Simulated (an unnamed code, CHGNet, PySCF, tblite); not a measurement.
**Ladder of methods for the cohesive energy of zinc-blende GaP**

Reference value: 3.61 eV/atom (measured, static lattice: zero-point vibration energy added, our sources range from 3.61 to 3.69; as tabulated in Mejia-Rodriguez and Trickey (2018), arXiv:1807.09216).

Problem. What do GFN1-xTB, CHGNet 0.3.0, LDA, PBE, PBE-D4, r²SCAN-D4, PBE0, PBE0-D3(BJ), r²SCAN0, Hartree–Fock, MP2, CCSD give, and how far is each from the reference?

Solution. 
```json
[
 {"level (code)": "GFN1-xTB (tblite)", "value (eV/atom)": "6.17", "cell (Å³/atom)": "22.64", "error (eV/atom)": "+2.56"},
 {"level (code)": "CHGNet 0.3.0", "value (eV/atom)": "3.32", "cell (Å³/atom)": "20.82", "error (eV/atom)": "-0.29"},
 {"level (code)": "LDA (unnamed code)", "value (eV/atom)": "4.34", "cell (Å³/atom)": "19.59", "error (eV/atom)": "+0.73"},
 {"level (code)": "PBE (PySCF)", "value (eV/atom)": "3.44 ± 0.04", "cell (Å³/atom)": "20.95", "error (eV/atom)": "-0.17"},
 {"level (code)": "PBE-D4 (unnamed code)", "value (eV/atom)": "3.89", "cell (Å³/atom)": "20.05", "error (eV/atom)": "+0.28"},
 {"level (code)": "r²SCAN-D4 (unnamed code)", "value (eV/atom)": "3.79", "cell (Å³/atom)": "20.01", "error (eV/atom)": "+0.18"},
 {"level (code)": "PBE0 (PySCF)", "value (eV/atom)": "3.50 ± 0.1", "cell (Å³/atom)": "20.10", "error (eV/atom)": "-0.11"},
 {"level (code)": "PBE0-D3(BJ) (unnamed code)", "value (eV/atom)": "3.85", "cell (Å³/atom)": "19.72", "error (eV/atom)": "+0.24"},
 {"level (code)": "r²SCAN0 (unnamed code)", "value (eV/atom)": "3.57", "cell (Å³/atom)": "20.05", "error (eV/atom)": "-0.04"},
 {"level (code)": "Hartree–Fock (PySCF)", "value (eV/atom)": "2.10 ± 0.1", "cell (Å³/atom)": "21.30", "error (eV/atom)": "-1.51"},
 {"level (code)": "MP2 (PySCF)", "value (eV/atom)": "3.95 ± 0.2", "cell (Å³/atom)": "20.71", "error (eV/atom)": "+0.34"},
 {"level (code)": "CCSD (PySCF)", "value (eV/atom)": "3.56 ± 0.2", "cell (Å³/atom)": "20.92", "error (eV/atom)": "-0.05"}
]
```

Leaving aside GFN1-xTB (doubt noted below), CHGNet 0.3.0 (doubt noted below): Once the reference is moved by up to 0.08 eV/atom (a margin picked here for doubts on the reference and the settings) and values within 0.03 eV/atom count as equal, and with the ± bars on the computed values left out (they are wide enough to change this order, most of all for MP2 and CCSD), the nearest can be r²SCAN0 (-0.04 eV/atom), CCSD (-0.05 eV/atom), PBE0 (-0.11 eV/atom) or r²SCAN-D4 (+0.18 eV/atom). Farthest off among them: Hartree–Fock (-1.51 eV/atom). Within 0.5 eV/atom: PBE, PBE-D4, r²SCAN-D4, PBE0, PBE0-D3(BJ), r²SCAN0, MP2, CCSD.

Free atoms are spin-polarised, in the lowest state found; at levels without +SOC their spin–orbit coupling is left out.  A ± on a computed value is a rough bar: the spread of its extrapolation, a floor set from checks against published values, or a statistical error. GFN1-xTB: the free atoms are run in the same model without spin. GFN1-xTB: the method was fitted mainly to molecules. GFN1-xTB: the run uses a supercell at the zone centre in place of a k mesh. CHGNet 0.3.0: free atoms can lie outside what these potentials were trained on. Each level is taken at its own relaxed cell. Cutoffs and k meshes differ between the levels. The unnamed code's density-functional and Hartree–Fock values are scalar-relativistic unless marked +SOC, with PAW data made under PBE.

Machine-learned potentials (CHGNet 0.3.0) are trained on DFT data: a solid inside that data is no test of them.

Differences are worked out from the printed values.

The unnamed code is an electronic-structure program.
